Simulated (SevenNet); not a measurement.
## Spinel ZnGa2O4

Computed with the machine-learned potential SevenNet-0 (trained on PBE and PBE+U data).

Cell (relaxed at this level):

Space group Fd-3m, origin choice 1 (No. 227); a = b = c = 8.459 Å, α = β = γ = 90.00°

| atom | site | symmetry | x | y | z |
|---|---|---|---|---|---|
| Zn | 8a | -43m | 0.0000 | 0.0000 | 0.0000 |
| Ga | 16d | .-3m | 0.6250 | 0.6250 | 0.6250 |
| O | 32e | .3m | 0.3868 | 0.3868 | 0.3868 |
(The calculation used a cell of 14 atoms; values per cell refer to that cell.)

```
Property                    Result
-------------------  -------------
lattice parameter a        8.459 Å
volume per atom      10.81 Å³/atom
```

Measured, for comparison: lattice constant a 8.336 Å, equilibrium volume per atom 10.34 Å³/atom (temperature not stated, no zero-point or thermal correction; as tabulated in Errandonea et al. (2009), arXiv:1005.0264). Computed (rounded) less measured: lattice constant a +1.5 %, equilibrium volume per atom +4.5 %.

A machine-learned potential is trained on density-functional data: it inherits that level's misses and adds fitting errors of its own.
